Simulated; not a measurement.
# AlPH (quartet): inputs that go wrong at scale of all distances = 0.893

2 inputs are run for AlPH (quartet) as typed; the log has to tell whether the result can be used and what must change.

Program: an electronic-structure code, Gaussian basis. Level of theory: the settings change from run to run. These are calculated values, not measurements.

10 further runs of the same task are left out: 7 that didn't finish, 3 set aside as unsound or not needed.

## (1) The geometry

The geometry derives from a PBE0/def2-TZVP stationary point (not a proven minimum). All distances are scaled together.

3 atoms, charge 0, spin multiplicity 4.

Atoms are counted from 1 here; the program's logs count them from 0.

Bond lengths: Al1–P2 2.136 Å, P2–H3 1.277 Å. Angles: Al1–P2–H3 98.4°.

As a file:

```xyz
3
AlHP
Al    0.0000    0.0311    1.1614
P     0.0000   -0.0658   -0.9722
H     0.0000    1.1880   -1.2150
```

## (2) Input 1

Input file in.yaml:

```yaml
crystal:
  periodic: [false, false, false]
  atoms:
    - {symbol: Al, position_ang: [0.000000, 0.031115, 1.161402]}
    - {symbol: P, position_ang: [0.000000, -0.065764, -0.972171]}
    - {symbol: H, position_ang: [0.000000, 1.188018, -1.214970]}
basis:
  gaussian: {orbitals: 6-31G}
magnetization: {spin_polarized: false, initial_magnetization: 3}
hamiltonian: {xc: {name: r2SCAN}}
correlation: {method: ccsd_t, frozen_orbitals: {Al: 0}}
output: {forces: true}
```

The run is started by

```
$ dft run in.yaml --threads 1 --pin off --events-out ev --progress --plain --max-ram 2393MiB
```

Log:

```text
Functional definition: r2SCAN
  name "r2SCAN"
  cite "Furness, Kaplan, Ning, Perdew & Sun, J. Phys. Chem. Lett. 11, 8208 (2020) doi:10.1021/acs.jpclett.0c02405"
  cite "Furness, Kaplan, Ning, Perdew & Sun, J. Phys. Chem. Lett. 11, 9248 (2020) doi:10.1021/acs.jpclett.0c03077"
  parent r2scan
  parameter k0 = 0.174
  parameter k1 = 0.065
  parameter a1 = 4.9479
  exchange = r2scan_x(k0 = k0, k1 = k1, a1 = a1)
  correlation = r2scan_c
Error: "frozen_orbitals" has no count for P
```

Wall time 0.27 s (1 thread of Arm Neoverse V1, shared host).

What is wrong: The run was refused. The frozen-orbital counts are incomplete or too large. Fix: leave frozen_orbitals out, or give each element a count that its core has.

## (3) Input 2

Input file in.yaml:

```yaml
crystal:
  periodic: [false, false, false]
  atoms:
    - {symbol: Al, position_ang: [0.000000, 0.031115, 1.161402]}
    - {symbol: P, position_ang: [0.000000, -0.065764, -0.972171]}
    - {symbol: H, position_ang: [0.000000, 1.188018, -1.214970]}
basis:
  gaussian: {orbitals: 6-31G, point_charges: [{charge: -1.00, position_ang: [3.844, 0.827, 0.475]}]}
magnetization: {spin_polarized: false, initial_magnetization: 3}
correlation: {method: ccsdt_q_b, electrons: outside_noble_gas}
nroots: 3
```

Same command.

Log:

```text
Error: YAML parse error: error: line 11 column 1: unknown field `nroots`, expected one of crystal, accuracy, basis, kpoints, hamiltonian, magnetization, projection, total_charge, correlation, batch, efield, external_charges, scf, relax, neb, saddle, md, ramp, phonons, dielectric, real_time, elastic, magnetic_configurations, gw, evaluate, workflow, output, checkpoint, execution
  --> <input>:11:1
   |
 9 | magnetization: {spin_polarized: false, initial_magnetization: 3}
10 | correlation: {method: ccsdt_q_b, electrons: outside_noble_gas}
11 | nroots: 3
   | ^ unknown field `nroots`, expected one of crystal, accuracy, basis, kpoints, hamiltonian, magnetization, projection, total_charge, correlation, batch, efield, external_charges, scf, relax, neb, saddle, md, ramp, phonons, dielectric, real_time, elastic, magnetic_configurations, gw, evaluate, workflow, output, checkpoint, execution
```

Wall time 0.03 s (1 thread of Arm Neoverse V1, shared host).

Diagnosis: The run was refused. The input holds a key that the program doesn't read here. Cure: remove it or spell it as the reference does.

## (4) Summary

| input | level | ended | cause | time |
| --- | --- | --- | --- | --- |
| 1 | CCSD(T)/6-31G | refused | the frozen-orbital counts are incomplete or too large | 0.27 s |
| 2 | CCSDT(Q)/B on ROHF/6-31G | refused | the input holds a key that the program doesn't read here | 0.03 s |

2 refused.
